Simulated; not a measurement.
# FH₄PSi: a short trajectory

What does FH₄PSi do in its first 50 fs at constant energy, with the temperature set to 700 K?

Computed with an electronic-structure code, Gaussian basis. Level: r2SCAN/def2-SVP with D4 dispersion.

## Step 1: The geometry

The geometry comes from an earlier relaxation with PBE0-D4 in a triple-zeta def2 set; it is a stationary point, not always the lowest conformer.

SMILES `F[SiH2]P`, 7 atoms, charge 0, spin multiplicity 1.

Atoms are counted from 1 here; the program's logs count them from 0.

Bond lengths: F1–Si2 1.603 Å, Si2–P3 2.244 Å, Si2–H4 1.484 Å, Si2–H5 1.483 Å, P3–H6 1.421 Å, P3–H7 1.423 Å. Angles: F1–Si2–P3 108.5°, F1–Si2–H4 108.3°, F1–Si2–H5 107.0°, P3–Si2–H4 108.5°, P3–Si2–H5 114.2°, H4–Si2–H5 110.2°, Si2–P3–H6 93.9°, Si2–P3–H7 90.5°, H6–P3–H7 93.4°.

Geometry (Å):

```xyz
7
FH4PSi
F    -2.0865   -0.1302    0.2024
Si   -0.6232   -0.1878   -0.4483
P     0.8912   -0.2117    1.2078
H    -0.5040   -1.4529   -1.2149
H    -0.5089    0.9763   -1.3608
H     0.9434    1.2042    1.3107
H     1.9493   -0.2660    0.2574
```

## Step 2: The run

in.yaml

```yaml
crystal:
  periodic: [false, false, false]
  atoms:
    - {symbol: F, position_ang: [-2.086549, -0.130225, 0.202391]}
    - {symbol: Si, position_ang: [-0.623211, -0.187767, -0.448290]}
    - {symbol: P, position_ang: [0.891218, -0.211684, 1.207817]}
    - {symbol: H, position_ang: [-0.503981, -1.452887, -1.214880]}
    - {symbol: H, position_ang: [-0.508859, 0.976286, -1.360777]}
    - {symbol: H, position_ang: [0.943424, 1.204239, 1.310722]}
    - {symbol: H, position_ang: [1.949258, -0.265960, 0.257417]}
basis:
  gaussian: {orbitals: def2-SVP}
hamiltonian: {xc: {name: r2SCAN}, dispersion: d4}
md: {timestep: 1 fs, n_steps: 50, ensemble: nve, temperature: 700, initial_velocities: maxwell_boltzmann, seed: 774}
```

Run with:

```
$ dft run in.yaml --threads 2 --pin off --events-out ev --progress --plain --max-ram 4352MiB
```

The program printed:

```text
Functional definition: r2SCAN
  name "r2SCAN"
  cite "Furness, Kaplan, Ning, Perdew & Sun, J. Phys. Chem. Lett. 11, 8208 (2020) doi:10.1021/acs.jpclett.0c02405"
  cite "Furness, Kaplan, Ning, Perdew & Sun, J. Phys. Chem. Lett. 11, 9248 (2020) doi:10.1021/acs.jpclett.0c03077"
  parent r2scan
  parameter k0 = 0.174
  parameter k1 = 0.065
  parameter a1 = 4.9479
  exchange = r2scan_x(k0 = k0, k1 = k1, a1 = a1)
  correlation = r2scan_c
783 factors; their error is unknown
mean field evaluation 1: about -19938.1899 eV, gradient 2.9e1 eV
mean field evaluation 2: about -19936.0439 eV, gradient 4.9e1 eV
mean field evaluation 4: about -19939.6253 eV, gradient 7.9e-1 eV
mean field evaluation 8: about -19939.5836 eV, gradient 8.7e-2 eV
mean field -19939.58361734 eV, -732.7661824021 hartree, gradient 2.8e-5 eV, S^2 0.000000; 0 other end points of the search recorded, 0 dependent functions left out
the calculation of the forces begins
reference -19939.58362578 eV, -732.7661827123 hartree; 21, 21 occupied and 49, 49 virtual orbitals, 783 factors
md step     0: t =     0.00 fs  T =   700.0 K  F+E_penalty+E_count = -19939.61273864 eV  E_kin = 0.452410 eV  conserved = -19939.16032865 eV  (24 SCF iters)
these checks for a lower state are left out or cut short: starts, cluster_reference, orbital_swaps, neighbouring_geometries, increment
783 factors; their error is unknown
mean field evaluation 16: about -19939.5846 eV, gradient 2.4e0 eV
mean field -19939.55208357 eV, -732.7650235573 hartree, gradient 6.2e-6 eV, S^2 0.000000; 0 other end points of the search recorded, 0 dependent functions left out
the calculation of the forces begins
reference -19939.55209207 eV, -732.7650238698 hartree; 21, 21 occupied and 49, 49 virtual orbitals, 783 factors
md step     1: t =     1.00 fs  T =   654.4 K  F+E_penalty+E_count = -19939.58124177 eV  E_kin = 0.422939 eV  conserved = -19939.15830240 eV  (28 SCF iters, 3 dispersion substeps)
these checks for a lower state are left out or cut short: starts, cluster_reference, orbital_swaps, neighbouring_geometries, increment
783 factors; their error is unknown
mean field -19939.46457466 eV, -732.7618076644 hartree, gradient 6.5e-6 eV, S^2 0.000000; 0 other end points of the search recorded, 0 dependent functions left out
the calculation of the forces begins
reference -19939.46458323 eV, -732.7618079790 hartree; 21, 21 occupied and 49, 49 virtual orbitals, 783 factors
md step     2: t =     2.00 fs  T =   524.4 K  F+E_penalty+E_count = -19939.49380184 eV  E_kin = 0.338949 eV  conserved = -19939.15485277 eV  (28 SCF iters, 3 dispersion substeps)
[... from here on, the SCF cycles and remarks between the steps are left out ...]
md step     3: t =     3.00 fs  T =   385.7 K  F+E_penalty+E_count = -19939.40146020 eV  E_kin = 0.249257 eV  conserved = -19939.15220360 eV  (28 SCF iters, 3 dispersion substeps)
md step     4: t =     4.00 fs  T =   300.3 K  F+E_penalty+E_count = -19939.34533504 eV  E_kin = 0.194091 eV  conserved = -19939.15124390 eV  (28 SCF iters, 3 dispersion substeps)
md step     5: t =     5.00 fs  T =   292.6 K  F+E_penalty+E_count = -19939.34103122 eV  E_kin = 0.189123 eV  conserved = -19939.15190805 eV  (28 SCF iters, 3 dispersion substeps)
md step     6: t =     6.00 fs  T =   347.3 K  F+E_penalty+E_count = -19939.37828620 eV  E_kin = 0.224435 eV  conserved = -19939.15385155 eV  (28 SCF iters, 3 dispersion substeps)
md step     7: t =     7.00 fs  T =   417.9 K  F+E_penalty+E_count = -19939.42663451 eV  E_kin = 0.270096 eV  conserved = -19939.15653816 eV  (28 SCF iters, 3 dispersion substeps)
md step     8: t =     8.00 fs  T =   444.2 K  F+E_penalty+E_count = -19939.44571046 eV  E_kin = 0.287069 eV  conserved = -19939.15864161 eV  (28 SCF iters, 3 dispersion substeps)
md step     9: t =     9.00 fs  T =   386.0 K  F+E_penalty+E_count = -19939.40741295 eV  E_kin = 0.249452 eV  conserved = -19939.15796143 eV  (28 SCF iters, 3 dispersion substeps)
md step    10: t =    10.00 fs  T =   269.2 K  F+E_penalty+E_count = -19939.32769845 eV  E_kin = 0.173973 eV  conserved = -19939.15372542 eV  (28 SCF iters, 3 dispersion substeps)
md step    11: t =    11.00 fs  T =   189.3 K  F+E_penalty+E_count = -19939.27222467 eV  E_kin = 0.122374 eV  conserved = -19939.14985116 eV  (28 SCF iters, 3 dispersion substeps)
md step    12: t =    12.00 fs  T =   226.5 K  F+E_penalty+E_count = -19939.29753645 eV  E_kin = 0.146365 eV  conserved = -19939.15117183 eV  (28 SCF iters, 3 dispersion substeps)
md step    13: t =    13.00 fs  T =   354.0 K  F+E_penalty+E_count = -19939.38475476 eV  E_kin = 0.228774 eV  conserved = -19939.15598031 eV  (28 SCF iters, 3 dispersion substeps)
md step    14: t =    14.00 fs  T =   469.4 K  F+E_penalty+E_count = -19939.46239610 eV  E_kin = 0.303383 eV  conserved = -19939.15901320 eV  (29 SCF iters, 3 dispersion substeps)
md step    15: t =    15.00 fs  T =   499.2 K  F+E_penalty+E_count = -19939.48108836 eV  E_kin = 0.322651 eV  conserved = -19939.15843739 eV  (29 SCF iters, 3 dispersion substeps)
md step    16: t =    16.00 fs  T =   446.4 K  F+E_penalty+E_count = -19939.44444493 eV  E_kin = 0.288486 eV  conserved = -19939.15595863 eV  (29 SCF iters, 3 dispersion substeps)
md step    17: t =    17.00 fs  T =   361.8 K  F+E_penalty+E_count = -19939.38744114 eV  E_kin = 0.233810 eV  conserved = -19939.15363100 eV  (26 SCF iters, 3 dispersion substeps)
md step    18: t =    18.00 fs  T =   298.9 K  F+E_penalty+E_count = -19939.34553858 eV  E_kin = 0.193201 eV  conserved = -19939.15233766 eV  (29 SCF iters, 3 dispersion substeps)
md step    19: t =    19.00 fs  T =   289.5 K  F+E_penalty+E_count = -19939.33927157 eV  E_kin = 0.187100 eV  conserved = -19939.15217160 eV  (28 SCF iters, 3 dispersion substeps)
md step    20: t =    20.00 fs  T =   337.4 K  F+E_penalty+E_count = -19939.37118850 eV  E_kin = 0.218037 eV  conserved = -19939.15315176 eV  (28 SCF iters, 3 dispersion substeps)
md step    21: t =    21.00 fs  T =   418.2 K  F+E_penalty+E_count = -19939.42554298 eV  E_kin = 0.270309 eV  conserved = -19939.15523360 eV  (28 SCF iters, 3 dispersion substeps)
md step    22: t =    22.00 fs  T =   483.9 K  F+E_penalty+E_count = -19939.47044765 eV  E_kin = 0.312770 eV  conserved = -19939.15767770 eV  (28 SCF iters, 3 dispersion substeps)
md step    23: t =    23.00 fs  T =   483.6 K  F+E_penalty+E_count = -19939.47111811 eV  E_kin = 0.312531 eV  conserved = -19939.15858724 eV  (28 SCF iters, 3 dispersion substeps)
md step    24: t =    24.00 fs  T =   406.0 K  F+E_penalty+E_count = -19939.41860817 eV  E_kin = 0.262383 eV  conserved = -19939.15622553 eV  (28 SCF iters, 3 dispersion substeps)
md step    25: t =    25.00 fs  T =   308.7 K  F+E_penalty+E_count = -19939.35179231 eV  E_kin = 0.199524 eV  conserved = -19939.15226823 eV  (28 SCF iters, 3 dispersion substeps)
md step    26: t =    26.00 fs  T =   276.0 K  F+E_penalty+E_count = -19939.32958573 eV  E_kin = 0.178383 eV  conserved = -19939.15120257 eV  (28 SCF iters, 3 dispersion substeps)
md step    27: t =    27.00 fs  T =   331.3 K  F+E_penalty+E_count = -19939.36804420 eV  E_kin = 0.214109 eV  conserved = -19939.15393484 eV  (28 SCF iters, 3 dispersion substeps)
md step    28: t =    28.00 fs  T =   417.3 K  F+E_penalty+E_count = -19939.42677172 eV  E_kin = 0.269703 eV  conserved = -19939.15706838 eV  (29 SCF iters, 3 dispersion substeps)
md step    29: t =    29.00 fs  T =   461.5 K  F+E_penalty+E_count = -19939.45625597 eV  E_kin = 0.298239 eV  conserved = -19939.15801681 eV  (29 SCF iters, 3 dispersion substeps)
md step    30: t =    30.00 fs  T =   435.0 K  F+E_penalty+E_count = -19939.43798895 eV  E_kin = 0.281145 eV  conserved = -19939.15684414 eV  (29 SCF iters, 3 dispersion substeps)
md step    31: t =    31.00 fs  T =   358.5 K  F+E_penalty+E_count = -19939.38655075 eV  E_kin = 0.231681 eV  conserved = -19939.15487019 eV  (28 SCF iters, 3 dispersion substeps)
md step    32: t =    32.00 fs  T =   274.8 K  F+E_penalty+E_count = -19939.33082077 eV  E_kin = 0.177621 eV  conserved = -19939.15320019 eV  (28 SCF iters, 3 dispersion substeps)
md step    33: t =    33.00 fs  T =   223.0 K  F+E_penalty+E_count = -19939.29645082 eV  E_kin = 0.144096 eV  conserved = -19939.15235472 eV  (29 SCF iters, 3 dispersion substeps)
md step    34: t =    34.00 fs  T =   222.7 K  F+E_penalty+E_count = -19939.29653252 eV  E_kin = 0.143928 eV  conserved = -19939.15260422 eV  (28 SCF iters, 3 dispersion substeps)
md step    35: t =    35.00 fs  T =   267.6 K  F+E_penalty+E_count = -19939.32698658 eV  E_kin = 0.172938 eV  conserved = -19939.15404853 eV  (28 SCF iters, 3 dispersion substeps)
md step    36: t =    36.00 fs  T =   324.5 K  F+E_penalty+E_count = -19939.36589742 eV  E_kin = 0.209705 eV  conserved = -19939.15619282 eV  (26 SCF iters, 3 dispersion substeps)
md step    37: t =    37.00 fs  T =   348.4 K  F+E_penalty+E_count = -19939.38267783 eV  E_kin = 0.225170 eV  conserved = -19939.15750736 eV  (29 SCF iters, 3 dispersion substeps)
md step    38: t =    38.00 fs  T =   317.6 K  F+E_penalty+E_count = -19939.36157905 eV  E_kin = 0.205238 eV  conserved = -19939.15634082 eV  (29 SCF iters, 3 dispersion substeps)
md step    39: t =    39.00 fs  T =   262.4 K  F+E_penalty+E_count = -19939.32326911 eV  E_kin = 0.169580 eV  conserved = -19939.15368925 eV  (29 SCF iters, 3 dispersion substeps)
md step    40: t =    40.00 fs  T =   240.1 K  F+E_penalty+E_count = -19939.30798867 eV  E_kin = 0.155186 eV  conserved = -19939.15280249 eV  (28 SCF iters, 3 dispersion substeps)
md step    41: t =    41.00 fs  T =   272.9 K  F+E_penalty+E_count = -19939.33047508 eV  E_kin = 0.176397 eV  conserved = -19939.15407775 eV  (28 SCF iters, 3 dispersion substeps)
md step    42: t =    42.00 fs  T =   336.0 K  F+E_penalty+E_count = -19939.37253466 eV  E_kin = 0.217126 eV  conserved = -19939.15540824 eV  (28 SCF iters, 3 dispersion substeps)
md step    43: t =    43.00 fs  T =   394.7 K  F+E_penalty+E_count = -19939.41117417 eV  E_kin = 0.255080 eV  conserved = -19939.15609377 eV  (28 SCF iters, 3 dispersion substeps)
md step    44: t =    44.00 fs  T =   426.9 K  F+E_penalty+E_count = -19939.43219547 eV  E_kin = 0.275922 eV  conserved = -19939.15627299 eV  (28 SCF iters, 3 dispersion substeps)
md step    45: t =    45.00 fs  T =   424.8 K  F+E_penalty+E_count = -19939.43040798 eV  E_kin = 0.274528 eV  conserved = -19939.15588030 eV  (28 SCF iters, 3 dispersion substeps)
md step    46: t =    46.00 fs  T =   395.3 K  F+E_penalty+E_count = -19939.41043983 eV  E_kin = 0.255468 eV  conserved = -19939.15497207 eV  (28 SCF iters, 3 dispersion substeps)
md step    47: t =    47.00 fs  T =   358.3 K  F+E_penalty+E_count = -19939.38547430 eV  E_kin = 0.231538 eV  conserved = -19939.15393614 eV  (28 SCF iters, 3 dispersion substeps)
md step    48: t =    48.00 fs  T =   336.6 K  F+E_penalty+E_count = -19939.37091760 eV  E_kin = 0.217518 eV  conserved = -19939.15339964 eV  (28 SCF iters, 3 dispersion substeps)
md step    49: t =    49.00 fs  T =   341.6 K  F+E_penalty+E_count = -19939.37467615 eV  E_kin = 0.220793 eV  conserved = -19939.15388336 eV  (28 SCF iters, 3 dispersion substeps)
these checks for a lower state are left out or cut short: starts, cluster_reference, orbital_swaps, neighbouring_geometries, increment
783 factors; their error is unknown
mean field -19939.36057529 eV, -732.7579857580 hartree, gradient 8.7e-6 eV, S^2 0.000000; 0 other end points of the search recorded, 0 dependent functions left out
the calculation of the forces begins
reference -19939.36058387 eV, -732.7579860732 hartree; 21, 21 occupied and 49, 49 virtual orbitals, 783 factors
783 factors; their error is unknown
mean field -19939.36057529 eV, -732.7579857580 hartree, gradient 8.6e-6 eV, S^2 0.000000; 1 other end points of the search recorded, 0 dependent functions left out
the calculation of the forces begins
reference -19939.36058387 eV, -732.7579860732 hartree; 21, 21 occupied and 49, 49 virtual orbitals, 783 factors
md step    50: t =    50.00 fs  T =   362.7 K  F+E_penalty+E_count = -19939.38967290 eV  E_kin = 0.234401 eV  conserved = -19939.15527224 eV  (26 SCF iters, 3 dispersion substeps)
Total energy: -19939.38968148 eV, -732.7590553905 hartree
Atom 0 at    -2.183555    -0.100415     0.105043 Å, force     0.017745    -0.109932     0.386093 eV/Å
Atom 1 at    -0.640943    -0.206852    -0.394250 Å, force     0.012490    -0.090279    -1.438784 eV/Å
Atom 2 at     0.968478    -0.219982     1.207000 Å, force     0.383708     0.861632     0.086559 eV/Å
Atom 3 at    -0.490891    -1.602758    -1.112839 Å, force    -0.001326     1.139392     0.603181 eV/Å
Atom 4 at    -0.542037     0.938149    -1.433156 Å, force     0.151514    -0.682967     0.591075 eV/Å
Atom 5 at     0.971016     1.163451     1.731406 Å, force    -0.400156    -0.792887    -0.445916 eV/Å
Atom 6 at     1.890081     0.187728     0.161296 Å, force    -0.163975    -0.324960     0.217791 eV/Å
Dipole moment:     0.278172     0.150590    -0.091018 e Å
```

Run time: 94 s. Hardware: 2 threads of Arm Neoverse V1, shared host.

## Step 3: The trajectory

Every 4 steps, with energies from the start:

| time (fs) | T (K) | potential (meV) | conserved (meV) | P3–H7 (Å) |
| --- | --- | --- | --- | --- |
| 0.0 | 700 | 0.0 | 0.00 | 1.423 |
| 4.0 | 300 | 267.4 | 9.08 | 1.538 |
| 8.0 | 444 | 167.0 | 1.69 | 1.431 |
| 12.0 | 226 | 315.2 | 9.16 | 1.353 |
| 16.0 | 446 | 168.3 | 4.37 | 1.507 |
| 20.0 | 337 | 241.6 | 7.18 | 1.520 |
| 24.0 | 406 | 194.1 | 4.10 | 1.364 |
| 28.0 | 417 | 186.0 | 3.26 | 1.413 |
| 32.0 | 275 | 281.9 | 7.13 | 1.540 |
| 36.0 | 324 | 246.8 | 4.14 | 1.446 |
| 40.0 | 240 | 304.7 | 7.53 | 1.345 |
| 44.0 | 427 | 180.5 | 4.06 | 1.493 |
| 48.0 | 337 | 241.8 | 6.93 | 1.523 |

Positions (Å) and forces (eV/Å) at 50.0 fs:

```xyz
7

F    -2.184   -0.100    0.105    0.018   -0.110    0.386
Si   -0.641   -0.207   -0.394    0.012   -0.090   -1.439
P     0.968   -0.220    1.207    0.384    0.862    0.087
H    -0.491   -1.603   -1.113   -0.001    1.139    0.603
H    -0.542    0.938   -1.433    0.152   -0.683    0.591
H     0.971    1.163    1.731   -0.400   -0.793   -0.446
H     1.890    0.188    0.161   -0.164   -0.325    0.218
```

## Step 4: Outcome

| quantity | value |
| --- | --- |
| length | 50 steps of 1.0 fs |
| temperature, first and last frame | 700, 363 K |
| temperature, second half | mean 335 K, from 223 to 461 K |
| swing of the potential | 341 meV |
| largest change of the conserved energy | 10.48 meV |
| range of P3–H7 | 1.343 to 1.545 Å |

From 700 K at the start the temperature swings between 189 and 700 K: with 7 atoms it has no steady value yet; starting near a minimum, about half of the kinetic energy flows into the potential. The conserved energy moves by 10.48 meV, 3.1 % of the potential's swing. P3–H7 swings most, by 0.20 Å; no bond breaks. A run of 50 fs gives no averages.
